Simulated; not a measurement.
# BSiP (triplet): PBE, r2SCAN, PBE0, B3LYP, wB97M-V, B2PLYP over vertical spin and charge gaps, cc-pVTZ

How well do these functionals follow the top wave-function level for BSiP (triplet) over vertical spin and charge gaps?

Method: cc-pVTZ, all electrons in the functionals, frozen cores in the correlation of double hybrids and RPA; program: unnamed code, Gaussian basis.

Plan: PBE, r2SCAN, PBE0, B3LYP, wB97M-V, B2PLYP, at charge 0, triplet; charge 0, singlet; charge 0, quintet; charge 1, doublet; charge 1, quartet.

6 further runs of the same task are left out: 6 set aside as unsound or not needed.

**1. The geometry**

The geometry is a PBE0/def2-TZVP stationary point (not a proven minimum).

3 atoms, charge 0, spin multiplicity 3.

Atoms are counted from 1 here; the program's logs count them from 0.

Bond lengths: B1–P2 1.813 Å, B1–Si3 2.032 Å, P2–Si3 2.135 Å. Angles: P2–B1–Si3 67.2°, B1–P2–Si3 61.3°, B1–Si3–P2 51.5°.

As a file:

```
B     0.0000   -1.3370    0.1884
P     0.0000    0.2942    0.9794
Si    0.0000    0.1902   -1.1526
```

No dispersion term is added; wB97M-V holds VV10 nonlocal correlation. B3LYP takes the VWN-RPA correlation.

The geometry shown and the zero of energy belong to the point charge 0, triplet. The yardstick, UCCSD(T), and other wave-function levels (R restricted, U unrestricted, valence and pair active spaces) come from earlier runs.

**2. PBE, charge 0, triplet**

File in.yaml:

```yaml
crystal:
  periodic: [false, false, false]
  atoms:
    - {symbol: B, position_ang: [0.000000, -1.336957, 0.188448]}
    - {symbol: P, position_ang: [0.000000, 0.294228, 0.979363]}
    - {symbol: Si, position_ang: [0.000000, 0.190151, -1.152618]}
basis:
  gaussian: {orbitals: cc-pVTZ}
magnetization: {spin_polarized: true, initial_magnetization: 2}
hamiltonian: {xc: {name: PBE}}
output: {orbitals: {seedname: orbitals}}
```

On the command line:

```
> dft run in.yaml --threads 2 --pin off --events-out ev --progress --plain --max-ram 24576MiB --backend cuda --devices 0, --max-vram 18GiB
```

Log, cut to the lines that bear on the results:

```text
Functional definition: PBE
  name "PBE"
  cite "Perdew, Burke & Ernzerhof, Phys. Rev. Lett. 77, 3865 (1996) doi:10.1103/PhysRevLett.77.3865"
  parent pbe
[...]
752 factors; their error is unknown
[...]
mean field -17830.36685886 eV, -655.2538962063 hartree, gradient 5.4e-5 eV, S^2 2.009917; 4 other end points of the search recorded, 0 dependent functions left out
reference -17830.36688791 eV, -655.2538972738 hartree; 18, 16 occupied and 80, 82 virtual orbitals, 752 factors
Total energy: -17830.36688791 eV, -655.2538972738 hartree
```

Wall time 14 s (1 × H100 (card shared with other runs) with 2 threads of AMD EPYC 7R13, shared host); peak host memory 0.76 GiB.

From the report: ⟨S²⟩ of the determinant 2.010 (pure triplet: 2.00).

**3. PBE, charge 0, singlet**

in.yaml: that of step 2 with these lines changed.

```diff
@@ -8,3 +8,3 @@
   gaussian: {orbitals: cc-pVTZ}
-magnetization: {spin_polarized: true, initial_magnetization: 2}
+magnetization: {spin_polarized: true, initial_magnetization: 0}
 hamiltonian: {xc: {name: PBE}}
```

On the command line:

```
> dft run in.yaml --threads 1 --pin off --events-out ev --progress --plain --max-ram 4096MiB --backend cpu
```

Log, cut to the lines that bear on the results:

```text
Functional definition: PBE
  name "PBE"
  cite "Perdew, Burke & Ernzerhof, Phys. Rev. Lett. 77, 3865 (1996) doi:10.1103/PhysRevLett.77.3865"
  parent pbe
[...]
752 factors; their error is unknown
[...]
mean field -17830.54394936 eV, -655.2604041623 hartree, gradient 1.8e-5 eV, S^2 0.528753; 6 other end points of the search recorded, 0 dependent functions left out
reference -17830.54397747 eV, -655.2604051951 hartree; 17, 17 occupied and 81, 81 virtual orbitals, 752 factors
Total energy: -17830.54397747 eV, -655.2604051951 hartree
```

Run time: 7.5 s. Hardware: 1 thread of AMD EPYC 7R13, shared host.

From the report: ⟨S²⟩ of the determinant 0.529 (pure singlet: 0.00). The determinant is far from a pure spin state, so its energy mixes those of several spin states (harmless only where they are near-degenerate, as at dissociation).

From charge 0, triplet: -17.1 kJ/mol.

**4. PBE, charge 0, quintet**

in.yaml: that of step 3 with these lines changed.

```diff
@@ -8,3 +8,3 @@
   gaussian: {orbitals: cc-pVTZ}
-magnetization: {spin_polarized: true, initial_magnetization: 0}
+magnetization: {spin_polarized: true, initial_magnetization: 4}
 hamiltonian: {xc: {name: PBE}}
```

On the command line:

```
> dft run in.yaml --threads 2 --pin off --events-out ev --progress --plain --max-ram 24576MiB --backend cuda --devices 0, --max-vram 18GiB
```

Log, cut to the lines that bear on the results:

```text
Functional definition: PBE
  name "PBE"
  cite "Perdew, Burke & Ernzerhof, Phys. Rev. Lett. 77, 3865 (1996) doi:10.1103/PhysRevLett.77.3865"
  parent pbe
[...]
752 factors; their error is unknown
[...]
mean field -17827.79379788 eV, -655.1593379593 hartree, gradient 4.5e-5 eV, S^2 6.006975; 6 other end points of the search recorded, 0 dependent functions left out
reference -17827.79382918 eV, -655.1593391098 hartree; 19, 15 occupied and 79, 83 virtual orbitals, 752 factors
Total energy: -17827.79382918 eV, -655.1593391098 hartree
```

Wall time 11 s (1 × H100 (card shared with other runs) with 2 threads of AMD EPYC 7R13, shared host); peak host memory 0.76 GiB.

From the report: ⟨S²⟩ of the determinant 6.007 (pure quintet: 6.00).

From charge 0, triplet: +248.3 kJ/mol.

**5. PBE, charge 1, doublet**

in.yaml: that of step 4 with these lines changed.

```diff
@@ -8,3 +8,4 @@
   gaussian: {orbitals: cc-pVTZ}
-magnetization: {spin_polarized: true, initial_magnetization: 4}
+total_charge: 1
+magnetization: {spin_polarized: true, initial_magnetization: 1}
 hamiltonian: {xc: {name: PBE}}
```

Launched as before.

Log, cut to the lines that bear on the results:

```text
Functional definition: PBE
  name "PBE"
  cite "Perdew, Burke & Ernzerhof, Phys. Rev. Lett. 77, 3865 (1996) doi:10.1103/PhysRevLett.77.3865"
  parent pbe
[...]
752 factors; their error is unknown
[...]
mean field -17822.09954205 eV, -654.9500779173 hartree, gradient 2.2e-5 eV, S^2 0.869414; 5 other end points of the search recorded, 0 dependent functions left out
reference -17822.09957284 eV, -654.9500790491 hartree; 17, 16 occupied and 81, 82 virtual orbitals, 752 factors
Total energy: -17822.09957284 eV, -654.9500790491 hartree
```

It took 9.5 s on 1 × H100 (card shared with other runs) with 2 threads of AMD EPYC 7R13, shared host; peak host memory 0.76 GiB.

From the report: ⟨S²⟩ of the determinant 0.869 (pure doublet: 0.75).

From charge 0, triplet: +797.7 kJ/mol.

**6. PBE, charge 1, quartet**

in.yaml: that of step 5 with these lines changed.

```diff
@@ -9,3 +9,3 @@
 total_charge: 1
-magnetization: {spin_polarized: true, initial_magnetization: 1}
+magnetization: {spin_polarized: true, initial_magnetization: 3}
 hamiltonian: {xc: {name: PBE}}
```

The command is unchanged.

Log, cut to the lines that bear on the results:

```text
Functional definition: PBE
  name "PBE"
  cite "Perdew, Burke & Ernzerhof, Phys. Rev. Lett. 77, 3865 (1996) doi:10.1103/PhysRevLett.77.3865"
  parent pbe
[...]
752 factors; their error is unknown
[...]
mean field -17821.06831189 eV, -654.9121809081 hartree, gradient 3.1e-5 eV, S^2 3.759741; 10 other end points of the search recorded, 0 dependent functions left out
reference -17821.06834403 eV, -654.9121820892 hartree; 18, 15 occupied and 80, 83 virtual orbitals, 752 factors
Total energy: -17821.06834403 eV, -654.9121820892 hartree
```

Wall time 7 s (1 × H100 (card shared with other runs) with 2 threads of AMD EPYC 7R13, shared host); peak host memory 0.77 GiB.

From the report: ⟨S²⟩ of the determinant 3.760 (pure quartet: 3.75).

From charge 0, triplet: +897.2 kJ/mol.

**7. r2SCAN, charge 0, triplet**

in.yaml: that of step 6 with these lines changed.

```diff
@@ -8,5 +8,3 @@
   gaussian: {orbitals: cc-pVTZ}
-total_charge: 1
-magnetization: {spin_polarized: true, initial_magnetization: 3}
-hamiltonian: {xc: {name: PBE}}
-output: {orbitals: {seedname: orbitals}}
+magnetization: {spin_polarized: true, initial_magnetization: 2}
+hamiltonian: {xc: {name: r2SCAN}}
```

Launched as before.

Log, cut to the lines that bear on the results:

```text
Functional definition: r2SCAN
  name "r2SCAN"
  cite "Furness, Kaplan, Ning, Perdew & Sun, J. Phys. Chem. Lett. 11, 8208 (2020) doi:10.1021/acs.jpclett.0c02405"
  cite "Furness, Kaplan, Ning, Perdew & Sun, J. Phys. Chem. Lett. 11, 9248 (2020) doi:10.1021/acs.jpclett.0c03077"
  parent r2scan
[...]
752 factors; their error is unknown
[...]
mean field -17837.86213710 eV, -655.5293426012 hartree, gradient 7.4e-5 eV, S^2 2.017162; 1 other end points of the search recorded, 0 dependent functions left out
reference -17837.86214746 eV, -655.5293429821 hartree; 18, 16 occupied and 80, 82 virtual orbitals, 752 factors
Total energy: -17837.86214746 eV, -655.5293429821 hartree
```

Run time: 9.5 s. Hardware: 1 × H100 (card shared with other runs) with 2 threads of AMD EPYC 7R13, shared host; peak host memory 0.79 GiB.

From the report: ⟨S²⟩ of the determinant 2.017 (pure triplet: 2.00).

**8. r2SCAN, charge 0, singlet**

in.yaml: that of step 7 with these lines changed.

```diff
@@ -8,3 +8,3 @@
   gaussian: {orbitals: cc-pVTZ}
-magnetization: {spin_polarized: true, initial_magnetization: 2}
+magnetization: {spin_polarized: true, initial_magnetization: 0}
 hamiltonian: {xc: {name: r2SCAN}}
```

On the command line:

```
> dft run in.yaml --threads 1 --pin off --events-out ev --progress --plain --max-ram 4096MiB --backend cpu
```

Log, cut to the lines that bear on the results:

```text
Functional definition: r2SCAN
  name "r2SCAN"
  cite "Furness, Kaplan, Ning, Perdew & Sun, J. Phys. Chem. Lett. 11, 8208 (2020) doi:10.1021/acs.jpclett.0c02405"
  cite "Furness, Kaplan, Ning, Perdew & Sun, J. Phys. Chem. Lett. 11, 9248 (2020) doi:10.1021/acs.jpclett.0c03077"
  parent r2scan
[...]
752 factors; their error is unknown
[...]
mean field -17837.94329551 eV, -655.5323251177 hartree, gradient 2.2e-5 eV, S^2 0.726222; 5 other end points of the search recorded, 0 dependent functions left out
reference -17837.94330569 eV, -655.5323254919 hartree; 17, 17 occupied and 81, 81 virtual orbitals, 752 factors
Total energy: -17837.94330569 eV, -655.5323254919 hartree
```

Run time: 19 s. Hardware: 1 thread of AMD EPYC 7R13, shared host; peak memory 0.25 GiB.

From the report: ⟨S²⟩ of the determinant 0.726 (pure singlet: 0.00). The determinant is far from a pure spin state, so its energy mixes those of several spin states (harmless only where they are near-degenerate, as at dissociation).

From charge 0, triplet: -7.8 kJ/mol.

**9. r2SCAN, charge 0, quintet**

in.yaml: that of step 8 with these lines changed.

```diff
@@ -8,3 +8,4 @@
   gaussian: {orbitals: cc-pVTZ}
-magnetization: {spin_polarized: true, initial_magnetization: 0}
+magnetization: {spin_polarized: true, initial_magnetization: 4}
 hamiltonian: {xc: {name: r2SCAN}}
+output: {forces: true}
```

On the command line:

```
> dft run in.yaml --threads 2 --pin off --events-out ev --progress --plain --max-ram 24576MiB --backend cuda --devices 0, --max-vram 18GiB
```

Log:

```text
Functional definition: r2SCAN
  name "r2SCAN"
  cite "Furness, Kaplan, Ning, Perdew & Sun, J. Phys. Chem. Lett. 11, 8208 (2020) doi:10.1021/acs.jpclett.0c02405"
  cite "Furness, Kaplan, Ning, Perdew & Sun, J. Phys. Chem. Lett. 11, 9248 (2020) doi:10.1021/acs.jpclett.0c03077"
  parent r2scan
  parameter k0 = 0.174
  parameter k1 = 0.065
  parameter a1 = 4.9479
  exchange = r2scan_x(k0 = k0, k1 = k1, a1 = a1)
  correlation = r2scan_c
752 factors; their error is unknown
mean field evaluation 1: about -17830.7452 eV, gradient 2.4e1 eV
mean field evaluation 2: about -17812.5273 eV, gradient 5.1e1 eV
mean field evaluation 4: about -17834.4937 eV, gradient 1.1e1 eV
mean field evaluation 8: about -17835.4549 eV, gradient 1.0e-1 eV
mean field evaluation 16: about -17835.4224 eV, gradient 7.0e-4 eV
mean field evaluation 32: about -17834.6407 eV, gradient 1.0e0 eV
mean field -17835.42244255 eV, -655.4396854800 hartree, gradient 2.0e-5 eV, S^2 6.017116; 5 other end points of the search recorded, 0 dependent functions left out
the calculation of the forces begins
reference -17835.42245343 eV, -655.4396858801 hartree; 19, 15 occupied and 79, 83 virtual orbitals, 752 factors
Total energy: -17835.42245343 eV, -655.4396858801 hartree
Atom 0 at     0.000000    -1.336957     0.188448 Å, force     0.000000    -0.440512     0.001932 eV/Å
Atom 1 at     0.000000     0.294228     0.979363 Å, force    -0.000000     0.346060     1.441126 eV/Å
Atom 2 at     0.000000     0.190151    -1.152618 Å, force     0.000000     0.094452    -1.443058 eV/Å
Dipole moment:    -0.000000     0.060051    -0.106060 e Å
```

Wall time 12 s (1 × H100 (card shared with other runs) with 2 threads of AMD EPYC 7R13, shared host); peak host memory 0.79 GiB.

From the report: ⟨S²⟩ of the determinant 6.017 (pure quintet: 6.00).

From charge 0, triplet: +235.4 kJ/mol.

**10. r2SCAN, charge 1, doublet**

in.yaml: that of step 9 with these lines changed.

```diff
@@ -8,4 +8,4 @@
   gaussian: {orbitals: cc-pVTZ}
-magnetization: {spin_polarized: true, initial_magnetization: 4}
+total_charge: 1
+magnetization: {spin_polarized: true, initial_magnetization: 1}
 hamiltonian: {xc: {name: r2SCAN}}
-output: {forces: true}
```

Launched as before.

Log, cut to the lines that bear on the results:

```text
Functional definition: r2SCAN
  name "r2SCAN"
  cite "Furness, Kaplan, Ning, Perdew & Sun, J. Phys. Chem. Lett. 11, 8208 (2020) doi:10.1021/acs.jpclett.0c02405"
  cite "Furness, Kaplan, Ning, Perdew & Sun, J. Phys. Chem. Lett. 11, 9248 (2020) doi:10.1021/acs.jpclett.0c03077"
  parent r2scan
[...]
752 factors; their error is unknown
[...]
mean field -17829.43322893 eV, -655.2195859392 hartree, gradient 2.1e-5 eV, S^2 1.091625; 4 other end points of the search recorded, 0 dependent functions left out
reference -17829.43324031 eV, -655.2195863576 hartree; 17, 16 occupied and 81, 82 virtual orbitals, 752 factors
Total energy: -17829.43324031 eV, -655.2195863576 hartree
```

Wall time 8.5 s (1 × H100 (card shared with other runs) with 2 threads of AMD EPYC 7R13, shared host); peak host memory 0.79 GiB.

From the report: ⟨S²⟩ of the determinant 1.092 (pure doublet: 0.75).

From charge 0, triplet: +813.3 kJ/mol.

**11. r2SCAN, charge 1, quartet**

in.yaml: that of step 10 with these lines changed.

```diff
@@ -9,3 +9,3 @@
 total_charge: 1
-magnetization: {spin_polarized: true, initial_magnetization: 1}
+magnetization: {spin_polarized: true, initial_magnetization: 3}
 hamiltonian: {xc: {name: r2SCAN}}
```

Same command.

Log, cut to the lines that bear on the results:

```text
Functional definition: r2SCAN
  name "r2SCAN"
  cite "Furness, Kaplan, Ning, Perdew & Sun, J. Phys. Chem. Lett. 11, 8208 (2020) doi:10.1021/acs.jpclett.0c02405"
  cite "Furness, Kaplan, Ning, Perdew & Sun, J. Phys. Chem. Lett. 11, 9248 (2020) doi:10.1021/acs.jpclett.0c03077"
  parent r2scan
[...]
752 factors; their error is unknown
[...]
mean field -17828.59297687 eV, -655.1887072456 hartree, gradient 5.8e-5 eV, S^2 3.766496; 5 other end points of the search recorded, 0 dependent functions left out
reference -17828.59298867 eV, -655.1887076791 hartree; 18, 15 occupied and 80, 83 virtual orbitals, 752 factors
Total energy: -17828.59298867 eV, -655.1887076791 hartree
```

It took 10 s on 1 × H100 (card shared with other runs) with 2 threads of AMD EPYC 7R13, shared host; peak host memory 0.79 GiB.

From the report: ⟨S²⟩ of the determinant 3.766 (pure quartet: 3.75).

From charge 0, triplet: +894.3 kJ/mol.

**12. PBE0, charge 0, triplet**

in.yaml: that of step 11 with these lines changed.

```diff
@@ -8,4 +8,4 @@
   gaussian: {orbitals: cc-pVTZ}
-total_charge: 1
-magnetization: {spin_polarized: true, initial_magnetization: 3}
-hamiltonian: {xc: {name: r2SCAN}}
+magnetization: {spin_polarized: true, initial_magnetization: 2}
+hamiltonian: {xc: {name: PBE0}}
+output: {orbitals: {seedname: orbitals}}
```

Launched as before.

Log, cut to the lines that bear on the results:

```text
Functional definition: PBE0
  name "PBE0"
  cite "Adamo & Barone, J. Chem. Phys. 110, 6158 (1999) doi:10.1063/1.478522"
  cite "Perdew, Burke & Ernzerhof, Phys. Rev. Lett. 77, 3865 (1996) doi:10.1103/PhysRevLett.77.3865"
  parent pbe
[...]
780 factors; their error is unknown
[...]
mean field -17831.84193859 eV, -655.3081043865 hartree, gradient 1.0e-5 eV, S^2 2.015541; 2 other end points of the search recorded, 0 dependent functions left out
reference -17831.84196056 eV, -655.3081051940 hartree; 18, 16 occupied and 80, 82 virtual orbitals, 780 factors
Total energy: -17831.84196056 eV, -655.3081051940 hartree
```

It took 12 s on 1 × H100 (card shared with other runs) with 2 threads of AMD EPYC 7R13, shared host; peak host memory 0.79 GiB.

From the report: ⟨S²⟩ of the determinant 2.016 (pure triplet: 2.00).

The fields below are evaluated on a grid from the run's orbitals.

Frontier orbitals at PBE0/cc-pVTZ (alpha spin), with the share of their density that lies nearest to each atom:

```csv
orbital,energy (eV),lies on
HOMO-1,-7.27,Si3 43 %; B1 32 %; P2 25 %
HOMO,-6.26,B1 41 %; Si3 35 %; P2 24 %
LUMO,-2.42,Si3 58 %; P2 37 %
```

ELF in a plane through or near 3 of the atoms.

Ten even steps from '0' (0.00) to '9' (0.98):
```
0000000000000000000000000000
0000000000000123432100000000
0000000000001357776421000000
0000000000024789999854100000
0000011111135799999865200000
0002355543356888899865200000
0025777776667622488864200000
0268999988788449147643100000
1589999841257732577633100000
1699998525515777888654210000
2699997267733662236777531000
2699997426426742642788752000
0479999963368844671899874100
0157899887678874237999874100
0025677766556787799999863000
0001233332223467888888641000
0000001111112245677766410000
0000000000000011233321000000
0000000000000000000000000000
0000000000000000000000000000
```
The map spans 7.7 Å across and 7.1 Å up, centred on the molecule. Atoms in the plane (x, y in Å): B1 (0.4, 1.0), P2 (0.8, -0.8), Si3 (-1.2, -0.2).

On the surface of density 0.002 e/bohr³ the electrostatic potential runs from -0.25 V near B1 to 1.13 V near Si3.

The spin density lies nearest to B1 61 %; Si3 23 %; P2 16 %.

**13. PBE0, charge 0, singlet**

in.yaml: that of step 12 with these lines changed.

```diff
@@ -8,3 +8,3 @@
   gaussian: {orbitals: cc-pVTZ}
-magnetization: {spin_polarized: true, initial_magnetization: 2}
+magnetization: {spin_polarized: true, initial_magnetization: 0}
 hamiltonian: {xc: {name: PBE0}}
```

On the command line:

```
> dft run in.yaml --threads 1 --pin off --events-out ev --progress --plain --max-ram 4096MiB --backend cpu
```

Log, cut to the lines that bear on the results:

```text
Functional definition: PBE0
  name "PBE0"
  cite "Adamo & Barone, J. Chem. Phys. 110, 6158 (1999) doi:10.1063/1.478522"
  cite "Perdew, Burke & Ernzerhof, Phys. Rev. Lett. 77, 3865 (1996) doi:10.1103/PhysRevLett.77.3865"
  parent pbe
[...]
780 factors; their error is unknown
[...]
mean field -17831.98664318 eV, -655.3134221821 hartree, gradient 1.3e-5 eV, S^2 0.623055; 7 other end points of the search recorded, 0 dependent functions left out
reference -17831.98666435 eV, -655.3134229602 hartree; 17, 17 occupied and 81, 81 virtual orbitals, 780 factors
Total energy: -17831.98666435 eV, -655.3134229602 hartree
```

Wall time 9 s (1 thread of AMD EPYC 7R13, shared host).

From the report: ⟨S²⟩ of the determinant 0.623 (pure singlet: 0.00). The determinant is far from a pure spin state, so its energy mixes those of several spin states (harmless only where they are near-degenerate, as at dissociation).

From charge 0, triplet: -14.0 kJ/mol.

**14. PBE0, charge 0, quintet**

in.yaml: that of step 13 with these lines changed.

```diff
@@ -8,4 +8,4 @@
   gaussian: {orbitals: cc-pVTZ}
-magnetization: {spin_polarized: true, initial_magnetization: 0}
+magnetization: {spin_polarized: true, initial_magnetization: 4}
 hamiltonian: {xc: {name: PBE0}}
-output: {orbitals: {seedname: orbitals}}
+output: {forces: true, orbitals: {seedname: orbitals}}
```

On the command line:

```
> dft run in.yaml --threads 2 --pin off --events-out ev --progress --plain --max-ram 24576MiB --backend cuda --devices 0, --max-vram 18GiB
```

Log, cut to the lines that bear on the results:

```text
Functional definition: PBE0
  name "PBE0"
  cite "Adamo & Barone, J. Chem. Phys. 110, 6158 (1999) doi:10.1063/1.478522"
  cite "Perdew, Burke & Ernzerhof, Phys. Rev. Lett. 77, 3865 (1996) doi:10.1103/PhysRevLett.77.3865"
  parent pbe
[...]
780 factors; their error is unknown
[...]
mean field -17829.30458689 eV, -655.2148584316 hartree, gradient 2.1e-5 eV, S^2 6.014303; 3 other end points of the search recorded, 0 dependent functions left out
[...]
reference -17829.30461054 eV, -655.2148593005 hartree; 19, 15 occupied and 79, 83 virtual orbitals, 780 factors
Total energy: -17829.30461054 eV, -655.2148593005 hartree
Atom 0 at     0.000000    -1.336957     0.188448 Å, force     0.000000    -0.408206     0.022155 eV/Å
Atom 1 at     0.000000     0.294228     0.979363 Å, force     0.000000     0.315078     1.519470 eV/Å
Atom 2 at     0.000000     0.190151    -1.152618 Å, force    -0.000000     0.093128    -1.541625 eV/Å
Dipole moment:    -0.000000     0.068213    -0.096389 e Å
```

Run time: 11 s. Hardware: 1 × H100 (card shared with other runs) with 2 threads of AMD EPYC 7R13, shared host; peak host memory 0.79 GiB.

From the report: ⟨S²⟩ of the determinant 6.014 (pure quintet: 6.00).

From charge 0, triplet: +244.8 kJ/mol.

**15. PBE0, charge 1, doublet**

in.yaml: that of step 14 with these lines changed.

```diff
@@ -8,4 +8,5 @@
   gaussian: {orbitals: cc-pVTZ}
-magnetization: {spin_polarized: true, initial_magnetization: 4}
+total_charge: 1
+magnetization: {spin_polarized: true, initial_magnetization: 1}
 hamiltonian: {xc: {name: PBE0}}
-output: {forces: true, orbitals: {seedname: orbitals}}
+output: {orbitals: {seedname: orbitals}}
```

Same command.

Log, cut to the lines that bear on the results:

```text
Functional definition: PBE0
  name "PBE0"
  cite "Adamo & Barone, J. Chem. Phys. 110, 6158 (1999) doi:10.1063/1.478522"
  cite "Perdew, Burke & Ernzerhof, Phys. Rev. Lett. 77, 3865 (1996) doi:10.1103/PhysRevLett.77.3865"
  parent pbe
[...]
780 factors; their error is unknown
[...]
mean field -17823.43929347 eV, -654.9993128740 hartree, gradient 3.9e-5 eV, S^2 0.980819; 4 other end points of the search recorded, 0 dependent functions left out
reference -17823.43931687 eV, -654.9993137338 hartree; 17, 16 occupied and 81, 82 virtual orbitals, 780 factors
Total energy: -17823.43931687 eV, -654.9993137338 hartree
```

Run time: 7.5 s. Hardware: 1 × H100 (card shared with other runs) with 2 threads of AMD EPYC 7R13, shared host; peak host memory 0.78 GiB.

From the report: ⟨S²⟩ of the determinant 0.981 (pure doublet: 0.75).

From charge 0, triplet: +810.7 kJ/mol.

[end of part 1 of 3]
